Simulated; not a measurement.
# BNH (doublet): from Hartree-Fock to the top rungs at angle B1–N2–H3 = 84.1°, 6-31G, part 2 of 2

Gaussian basis; 6-31G, core rule «outside noble gas», up to 2 orbitals frozen.

## Step 13: CASSCF and NEVPT2, 9 electrons in 9 orbitals

The input, in.yaml:

```yaml
crystal:
  periodic: [false, false, false]
  atoms:
    - {symbol: B, position_ang: [0.503772, 0.000000, 0.506291]}
    - {symbol: N, position_ang: [-0.412213, 0.000000, -0.319913]}
    - {symbol: H, position_ang: [0.324882, 0.000000, -0.984762]}
basis:
  gaussian: {orbitals: 6-31G}
magnetization: {spin_polarized: false, initial_magnetization: 1}
correlation: {method: sc_nevpt2, electrons: outside_noble_gas, active_space: {window: {electrons: 9, orbitals: 9}, shells: [{species: B, l: s, shell: 2}, {species: B, l: p, shell: 2}, {species: H, l: s, shell: 1}, {species: "N", l: s, shell: 2}, {species: "N", l: p, shell: 2}]}}
```

Launch:

```console
$ dft run in.yaml --threads 1 --pin off --events-out ev --progress --plain --max-ram 2393MiB
```

The program printed:

```text
Functional definition: HF
  name "HF"
  cite "Fock, Z. Phys. 61, 126 (1930) doi:10.1007/BF01340294"
  parent pbe
  exchange = exact_x
  correlation = 0
465 factors; integrals over basis functions are off by at most 8.1e-8 eV
mean field evaluation 1: about -2161.2167 eV, gradient 3.3e1 eV
mean field evaluation 2: about -2161.2203 eV, gradient 3.3e1 eV
mean field evaluation 4: about -2164.2778 eV, gradient 5.5e0 eV
mean field evaluation 8: about -2164.6061 eV, gradient 1.9e-1 eV
mean field evaluation 16: about -2162.5631 eV, gradient 7.1e-2 eV
mean field evaluation 32: about -2162.5627 eV, gradient 3.7e-1 eV
mean field -2164.60644393 eV, -79.5478195913 hartree, gradient 3.1e-6 eV, S^2 0.750000; 4 other end points of the search recorded, 0 dependent functions left out
reference -2164.60644393 eV, -79.5478195913 hartree; 7, 6 occupied and 13, 14 virtual orbitals, 465 factors
state -2168.14033072 eV, -79.6776875358 hartree
state -2168.14033072 eV, -79.6776875358 hartree; corrected -2168.97954753 eV, -79.7085281844 hartree
Total energy: -2168.97954753 eV, -79.7085281844 hartree
Checks for a lower state left out: starts, orbital_swaps
```

Wall time 3 s (1 thread of Arm Neoverse V1, shared host).

From the report: 8,036 determinants; active occupations 1.99, 1.97, 1.96, 1.94, 1.01, 0.06, 0.03, 0.02, 0.02.

## Step 14: Full CI

The input, in.yaml:

```yaml
crystal:
  periodic: [false, false, false]
  atoms:
    - {symbol: B, position_ang: [0.503772, 0.000000, 0.506291]}
    - {symbol: N, position_ang: [-0.412213, 0.000000, -0.319913]}
    - {symbol: H, position_ang: [0.324882, 0.000000, -0.984762]}
basis:
  gaussian: {orbitals: 6-31G}
magnetization: {spin_polarized: false, initial_magnetization: 1}
correlation: {method: fci, electrons: outside_noble_gas}
```

The command is unchanged.

The program printed (excerpt; [...] marks lines left out):

```text
Functional definition: HF
  name "HF"
  cite "Fock, Z. Phys. 61, 126 (1930) doi:10.1007/BF01340294"
  parent pbe
[...]
465 factors; integrals over basis functions are off by at most 8.1e-8 eV
[...]
mean field -2164.60644393 eV, -79.5478195913 hartree, gradient 3.1e-6 eV, S^2 0.750000; 4 other end points of the search recorded, 0 dependent functions left out
[...]
determinant -2164.60644393 eV, -79.5478195913 hartree, with singles and doubles -2169.15678041 eV, -79.7150413726 hartree
determinant -2162.56266396 eV, -79.4727120629 hartree, with singles and doubles -2166.44813510 eV, -79.6155004935 hartree
2 core orbitals not correlated: weight in the atoms' cores, before any rotation towards them, 1.000 or more for the frozen orbitals, at most 0.000 for the correlated occupied ones
reference -2164.60644393 eV, -79.5478195913 hartree; 5, 4 occupied and 13, 14 virtual orbitals, 465 factors
state -2169.36157110 eV, -79.7225672917 hartree
Total energy: -2169.36157110 eV, -79.7225672917 hartree
```

It took 2.2 min on 1 thread of Arm Neoverse V1, shared host; peak memory 1.2 GiB.

From the report: 13,106,016 determinants, symmetry A'.

## Step 15: Natural occupations

Natural occupations of the FCI state about the gap (report; correlated orbitals 1 to 10): 1.984, 1.960, 1.941, 1.921, 1.003, 0.074, 0.044, 0.024, 0.017, 0.010. The count of effectively unpaired electrons, Σ n²(2 − n)², is 1.08; a single determinant of this spin has 1.

## Step 16: Misses and costs

The yardstick is full CI for this spin, exact in this basis with these frozen cores. Rows without a time come out of other runs: HF, MP2 and CCSD of CCSD(T), CCSDT of CCSDT(Q), CASSCF and MRCISD of the multireference runs.

Differences are taken before rounding.

```csv
method,energy from the lowest RHF (kcal/mol),from FCI (kcal/mol),time
RHF,0.00,+109.66,
UHF,-3.18,+106.48,
RMP2,-97.93,+11.73,
UMP2,-96.07,+13.58,
CISD,-98.86,+10.80,0.48 s
RCCSD,-104.98,+4.67,
UCCSD,-105.05,+4.60,
RCCSD(T),-108.94,+0.72,0.6 s
UCCSD(T),-108.79,+0.87,0.63 s
BCCD(T),-108.89,+0.77,0.75 s
RCCSDT,-109.42,+0.23,
UCCSDT,-109.43,+0.23,
RCCSDT(Q),-109.65,+0.01,3.2 s
UCCSDT(Q),-109.79,-0.14,3.3 s
RCCSDTQ,-109.65,+0.01,38 s
CASSCF pair,-17.69,+91.97,
NEVPT2 pair,-99.13,+10.52,0.36 s
MRCISD pair,-101.04,+8.62,
MRCISD+Q pair,-107.11,+2.55,0.57 s
CASSCF valence,-81.50,+28.16,
NEVPT2 valence,-100.85,+8.81,3 s
MRCISD valence,-108.07,+1.59,
MRCISD+Q valence,-108.65,+1.01,4.7 s
FCI,-109.66,0,2.2 min
```

Among the levels timed on like hardware and quicker than the yardstick, those that no quicker one beats, quickest first: NEVPT2 pair (0.36 s, +10.52 kcal/mol); MRCISD+Q pair (0.57 s, +2.55 kcal/mol); RCCSD(T) (0.6 s, +0.72 kcal/mol); RCCSDT(Q) (3.2 s, +0.01 kcal/mol); RCCSDTQ (38 s, +0.01 kcal/mol). Runs this short are mostly start-up, so their order is noise.

## Step 17: Summary of results

This closing draws on all 2 parts.

```
                         quantity                                                                       value
         FCI below the RHF energy                                                                  -4.7552 eV
                    RMP2 from FCI                                                             +11.73 kcal/mol
                    UMP2 from FCI                                                             +13.58 kcal/mol
                   RCCSD from FCI                                                              +4.67 kcal/mol
                RCCSD(T) from FCI                                                              +0.72 kcal/mol
                UCCSD(T) from FCI                                                              +0.87 kcal/mol
               RCCSDT(Q) from FCI                                                              +0.01 kcal/mol
               UCCSDT(Q) from FCI                                                              -0.14 kcal/mol
             NEVPT2 pair from FCI                                                             +10.52 kcal/mol
           MRCISD+Q pair from FCI                                                              +2.55 kcal/mol
          NEVPT2 valence from FCI                                                              +8.81 kcal/mol
levels within 1 kcal/mol (43 meV)  RCCSD(T), UCCSD(T), BCCD(T), RCCSDT, UCCSDT, RCCSDT(Q), UCCSDT(Q), RCCSDTQ
                    T1 diagnostic                                                                       0.037
   effectively unpaired electrons                                                                        1.08
```

What this shows: RCCSD(T) lands +0.72 kcal/mol from the yardstick (0.7 % of the correlation energy). UCCSDT(Q) falls below full CI: unrestricted runs freeze a spin-polarised core, another one than full CI's, and coupled cluster isn't variational. One determinant dominates. Of the multireference levels listed MRCISD+Q valence comes nearest in total energy (+1.01 kcal/mol), which doesn't show that its space is the better one. These misses are within one basis, not against nature; the frozen cores of restricted and unrestricted runs differ, which can shift their rows.
